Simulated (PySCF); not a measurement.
# [BH4]− (SMILES [H][B-]([H])([H])[H]): wB97X-V/STO-6G

What is the energy change on altering one bond length of [BH4]− at wB97X-V/STO-6G? The job is set up through a Python script.

Program for the calculation: PySCF 2.14.0.

10 further runs of the same task are left out: 1 that didn't finish, 9 set aside as unsound or not needed.

## 1. The molecule

[BH4]− has 5 atoms, charge -1, and is taken as a singlet. SMILES: `[H][B-]([H])([H])[H]`. The coordinates come from a GFN2-xTB relaxation.

Bond lengths: B1–H2 1.229 Å, B1–H3 1.229 Å, B1–H4 1.229 Å, B1–H5 1.229 Å. Angles: H2–B1–H3 109.5°, H2–B1–H4 109.5°, H2–B1–H5 109.5°, H3–B1–H4 109.5°, H3–B1–H5 109.5°, H4–B1–H5 109.5°.

## 2. A single-point energy at wB97X-V/STO-6G

Input file run.py:

```python
from pyscf import gto, dft

molecule = gto.Mole()
molecule.atom = [
    ('B', (0.000000, -0.000190, -0.000050)),
    ('H', (0.011880, -0.020580, 1.229120)),
    ('H', (1.154650, 0.011840, -0.420810)),
    ('H', (-0.587600, 1.007810, -0.387560)),
    ('H', (-0.578930, -0.998880, -0.420690)),
]
molecule.max_memory = 1860
molecule.spin = 0
molecule.charge = -1
molecule.basis = 'sto-6g'
molecule.verbose = 4
molecule.build()

mf = dft.RKS(molecule, xc='wb97x-v')
mf.grids.level = 5
mf.conv_tol = 1e-10
mf.nlcgrids.level = 1
mf.kernel()
if not mf.converged:
    mf = mf.newton().run(mf.mo_coeff, mf.mo_occ)

etot = mf.e_tot
print('E = %.10f Eh' % etot)
```

Run with:

```console
$ OMP_NUM_THREADS=1 python run.py
```

Standard output:

```text
PySCF version 2.14.0

[INPUT] num. atoms = 5
[INPUT] num. electrons = 10
[INPUT] charge = -1
[INPUT] spin (= nelec alpha-beta = 2S) = 0
[INPUT] symmetry False subgroup None
[INPUT] Mole.unit = angstrom
[INPUT] Symbol           X                Y                Z      unit          X                Y                Z       unit  Magmom
[INPUT]  1 B      0.000000000000  -0.000190000000  -0.000050000000 AA    0.000000000000  -0.000359047964  -0.000094486306 Bohr   0.0
[INPUT]  2 H      0.011880000000  -0.020580000000   1.229120000000 AA    0.022449946360  -0.038890563644   2.322700174225 Bohr   0.0
[INPUT]  3 H      1.154650000000   0.011840000000  -0.420810000000 AA    2.181972269729   0.022374357315  -0.795215650478 Bohr   0.0
[INPUT]  4 H     -0.587600000000   1.007810000000  -0.387560000000 AA   -1.110403070794   1.904484885598  -0.732382256836 Bohr   0.0
[INPUT]  5 H     -0.578930000000  -0.998880000000  -0.420690000000 AA   -1.094019145294  -1.887609631306  -0.794988883343 Bohr   0.0

nuclear repulsion = 10.192673180449
number of shells = 7
number of NR pGTOs = 54
number of NR cGTOs = 9
basis = sto-6g
ecp = {}

******** <class 'pyscf.dft.rks.RKS'> ********
method = RKS
initial guess = minao
damping factor = 0
level_shift factor = 0
DIIS = <class 'pyscf.scf.diis.CDIIS'>
diis_start_cycle = 1
diis_space = 8
diis_damp = 0
SCF conv_tol = 1e-10
SCF conv_tol_grad = None
SCF max_cycles = 50
direct_scf = True
direct_scf_tol = 1e-13
XC library pyscf.dft.libxc version 7.0.0
    S. Lehtola, C. Steigemann, M. J.T. Oliveira, and M. A.L. Marques.,  SoftwareX 7, 1–5 (2018)
XC functionals = wb97x-v
    N. Mardirossian and M. Head-Gordon.,  Phys. Chem. Chem. Phys. 16, 9904-9924 (2014)
radial grids:
    Treutler-Ahlrichs [JCP 102, 346 (1995); DOI:10.1063/1.469408] (M4) radial grids

becke partition: Becke, JCP 88, 2547 (1988); DOI:10.1063/1.454033
pruning grids: <function nwchem_prune>
grids dens level: 5
symmetrized grids: False
atomic radii adjust function: <function treutler_atomic_radii_adjust>
** Following is NLC and NLC Grids **
NLC functional = wb97x-v
radial grids:
    Treutler-Ahlrichs [JCP 102, 346 (1995); DOI:10.1063/1.469408] (M4) radial grids

becke partition: Becke, JCP 88, 2547 (1988); DOI:10.1063/1.454033
pruning grids: <function nwchem_prune>
grids dens level: 1
symmetrized grids: False
atomic radii adjust function: <function treutler_atomic_radii_adjust>
small_rho_cutoff = 0
Set gradient conv threshold to 1e-05
Initial guess from minao.
tot grids = 137320
tot grids = 15072
init E= -26.8204362899649
  HOMO = -0.317314839608866  LUMO = 0.475073943986453  gap/eV = 21.56200
cycle= 1 E= -27.0774466478591  delta_E= -0.257  |g|= 0.156  |ddm|= 2.02
  HOMO = -0.0245217315142724  LUMO = 0.9448293075681  gap/eV = 26.37739
cycle= 2 E= -27.085869034243  delta_E= -0.00842  |g|= 0.042  |ddm|= 0.277
  HOMO = -0.0387108805779283  LUMO = 0.922136057184373  gap/eV = 26.14598
cycle= 3 E= -27.0865751654059  delta_E= -0.000706  |g|= 0.00856  |ddm|= 0.0695
  HOMO = -0.0373924591984358  LUMO = 0.92467065908219  gap/eV = 26.17907
cycle= 4 E= -27.0866058369291  delta_E= -3.07e-05  |g|= 0.00011  |ddm|= 0.016
  HOMO = -0.0373554947464542  LUMO = 0.924710674098807  gap/eV = 26.17915
cycle= 5 E= -27.0866058405538  delta_E= -3.62e-09  |g|= 6.47e-07  |ddm|= 0.000159
  HOMO = -0.037355938102148  LUMO = 0.924710600405778  gap/eV = 26.17916
cycle= 6 E= -27.0866058405539  delta_E= -1.63e-13  |g|= 2.23e-08  |ddm|= 9.84e-07
  HOMO = -0.0373559250960063  LUMO = 0.924710605398733  gap/eV = 26.17916
Extra cycle  E= -27.0866058405539  delta_E= 7.11e-15  |g|= 6.47e-09  |ddm|= 4.32e-08
converged SCF energy = -27.0866058405539
E = -27.0866058406 Eh
```

It took 6.9 s on 1 thread of Arm Neoverse V2, shared host; peak memory 0.16 GiB.

## 3. The distorted shape, same level

Input file run.py:

```python
from pyscf import gto, dft

mol = gto.M(
    atom='''
B      0.888343    -1.524270     0.585749
H      0.910793    -1.562802     2.908544
H      3.070316    -1.501537    -0.209372
H     -1.110403     1.904485    -0.732382
H     -0.205676    -3.411521    -0.209145
''',
    charge=-1,
    basis='sto-6g',
    max_memory=1860,
    spin=0,
    verbose=4,
    unit='bohr',
)

ks = dft.RKS(mol)
ks.xc = 'wb97x-v'
ks.nlcgrids.level = 1
ks.conv_tol = 1e-10
ks.grids.level = 5
ks.kernel()
if not ks.converged:
    ks = ks.newton().run(ks.mo_coeff, ks.mo_occ)

etot = ks.e_tot
print('Final energy', etot)
```

Run with:

```console
$ OMP_NUM_THREADS=1 python run.py
```

Standard output:

```text
PySCF version 2.14.0

[INPUT] num. atoms = 5
[INPUT] num. electrons = 10
[INPUT] charge = -1
[INPUT] spin (= nelec alpha-beta = 2S) = 0
[INPUT] symmetry False subgroup None
[INPUT] Mole.unit = bohr
[INPUT] Symbol           X                Y                Z      unit          X                Y                Z       unit  Magmom
[INPUT]  1 B      0.470090871080  -0.806608947289   0.309965022119 AA    0.888343000000  -1.524270000000   0.585749000000 Bohr   0.0
[INPUT]  2 H      0.481970899465  -0.826999203580   1.539135201758 AA    0.910793000000  -1.562802000000   2.908544000000 Bohr   0.0
[INPUT]  3 H      1.624741257523  -0.794579161753  -0.110794891005 AA    3.070316000000  -1.501537000000  -0.209372000000 Bohr   0.0
[INPUT]  4 H     -0.587599962537   1.007810060539  -0.387559864088 AA   -1.110403000000   1.904485000000  -0.732382000000 Bohr   0.0
[INPUT]  5 H     -0.108839052033  -1.805299167775  -0.110674767778 AA   -0.205676000000  -3.411521000000  -0.209145000000 Bohr   0.0

nuclear repulsion = 8.99895544071819
number of shells = 7
number of NR pGTOs = 54
number of NR cGTOs = 9
basis = sto-6g
ecp = {}

******** <class 'pyscf.dft.rks.RKS'> ********
method = RKS
initial guess = minao
damping factor = 0
level_shift factor = 0
DIIS = <class 'pyscf.scf.diis.CDIIS'>
diis_start_cycle = 1
diis_space = 8
diis_damp = 0
SCF conv_tol = 1e-10
SCF conv_tol_grad = None
SCF max_cycles = 50
direct_scf = True
direct_scf_tol = 1e-13
XC library pyscf.dft.libxc version 7.0.0
    S. Lehtola, C. Steigemann, M. J.T. Oliveira, and M. A.L. Marques.,  SoftwareX 7, 1–5 (2018)
XC functionals = wb97x-v
    N. Mardirossian and M. Head-Gordon.,  Phys. Chem. Chem. Phys. 16, 9904-9924 (2014)
radial grids:
    Treutler-Ahlrichs [JCP 102, 346 (1995); DOI:10.1063/1.469408] (M4) radial grids

becke partition: Becke, JCP 88, 2547 (1988); DOI:10.1063/1.454033
pruning grids: <function nwchem_prune>
grids dens level: 5
symmetrized grids: False
atomic radii adjust function: <function treutler_atomic_radii_adjust>
** Following is NLC and NLC Grids **
NLC functional = wb97x-v
radial grids:
    Treutler-Ahlrichs [JCP 102, 346 (1995); DOI:10.1063/1.469408] (M4) radial grids

becke partition: Becke, JCP 88, 2547 (1988); DOI:10.1063/1.454033
pruning grids: <function nwchem_prune>
grids dens level: 1
symmetrized grids: False
atomic radii adjust function: <function treutler_atomic_radii_adjust>
small_rho_cutoff = 0
Set gradient conv threshold to 1e-05
[... 1 set-up line as earlier in the session ...]
tot grids = 137320
tot grids = 15072
init E= -26.5687685176281
  HOMO = -0.186175977400551  LUMO = 0.0778662629900909  gap/eV = 7.18496
cycle= 1 E= -26.9099987339604  delta_E= -0.341  |g|= 0.142  |ddm|= 2.07
  HOMO = 0.105204704074191  LUMO = 0.503239380393643  gap/eV = 10.83108
cycle= 2 E= -26.9232636005617  delta_E= -0.0133  |g|= 0.0783  |ddm|= 0.419
  HOMO = 0.070099870852498  LUMO = 0.505660384859996  gap/eV = 11.85221
cycle= 3 E= -26.9261782904736  delta_E= -0.00291  |g|= 0.0251  |ddm|= 0.164
  HOMO = 0.0637948354046748  LUMO = 0.497840736834799  gap/eV = 11.81099
cycle= 4 E= -26.9265076524524  delta_E= -0.000329  |g|= 0.00258  |ddm|= 0.0412
  HOMO = 0.0663059168276826  LUMO = 0.499480721584866  gap/eV = 11.78729
cycle= 5 E= -26.9265127461053  delta_E= -5.09e-06  |g|= 0.000115  |ddm|= 0.00631
  HOMO = 0.0663973671909596  LUMO = 0.499459047764388  gap/eV = 11.78421
cycle= 6 E= -26.9265127562131  delta_E= -1.01e-08  |g|= 1.28e-05  |ddm|= 0.000364
  HOMO = 0.0663802538018625  LUMO = 0.499461113493096  gap/eV = 11.78473
cycle= 7 E= -26.9265127563336  delta_E= -1.2e-10  |g|= 2.53e-07  |ddm|= 4.2e-05
  HOMO = 0.0663805257416671  LUMO = 0.499461025908845  gap/eV = 11.78472
cycle= 8 E= -26.9265127563336  delta_E= -4.26e-14  |g|= 2.61e-08  |ddm|= 6.53e-07
  HOMO = 0.0663805198604662  LUMO = 0.499461037995295  gap/eV = 11.78472
Extra cycle  E= -26.9265127563336  delta_E= -2.13e-14  |g|= 7.29e-09  |ddm|= 4.92e-08
converged SCF energy = -26.9265127563336
Final energy -26.92651275633363
```

Run time: 8.4 s. Hardware: 1 thread of Arm Neoverse V2, shared host; peak memory 0.15 GiB.

## 4. Outcome

At wB97X-V/STO-6G:

| quantity | value |
| --- | --- |
| first shape: total energy | -27.08661 Eh |
| first shape: HOMO energy | -1.02 eV |
| first shape: LUMO energy | 25.16 eV |
| first shape: HOMO–LUMO gap (to an unbound level, set by the basis) | 26.18 eV |
| distorted shape: total energy | -26.92651 Eh |
| distorted shape: HOMO energy | 1.81 eV |
| distorted shape: LUMO energy | 13.59 eV |
| distorted shape: HOMO–LUMO gap (to an unbound level, set by the basis) | 11.78 eV |
| energy change with the B1–H4 bond stretched from 1.229 to 2.213 Å | 4.356 eV |

**Reading.** With the B1–H4 bond stretched from 1.229 to 2.213 Å the energy rises by 4.36 eV (420 kJ/mol). The first shape isn't relaxed at this level, so the change isn't measured from a minimum. The minimal basis adds a large error of its own. The HOMO (distorted shape) lies at positive energy, 1.81 eV; only total energies tell whether the electron is bound.
